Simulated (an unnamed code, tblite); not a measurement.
**Ladder of methods for the elastic constant C13 of wurtzite GaN**

Reference value: 106 GPa (measured, temperature not stated, no zero-point or thermal correction, sources range from 92.0 to 106; as tabulated in Oses et al. (2018), arXiv:1811.08464).

Question: Put these levels in order of the elastic constant C13 that they give for wurtzite GaN, smallest first: GFN1-xTB (tblite), PBEsol (unnamed code), r²SCAN (unnamed code).

Answer: GFN1-xTB (42.5 GPa), PBEsol (92.9 GPa), r²SCAN (94.9 GPa)

Unless a cell is named, each level is at its own relaxed cell (GFN1-xTB 12.90, PBEsol 11.37, r²SCAN 11.37 Å³/atom).

Differences against the reference: GFN1-xTB -60 %, PBEsol -12.4 %, r²SCAN -10.5 %.

The reference has no zero-point or thermal correction, while the calculations are for a static lattice, so the differences are not the levels' errors alone.  GFN1-xTB: the method was fitted mainly to molecules. GFN1-xTB: the run uses a supercell at the zone centre in place of a k mesh. Each level is taken at its own relaxed cell. Cutoffs differ between the levels. The unnamed code's density-functional and Hartree–Fock values are scalar-relativistic unless marked +SOC, with PAW data made under PBE.

Differences are worked out from the printed values.
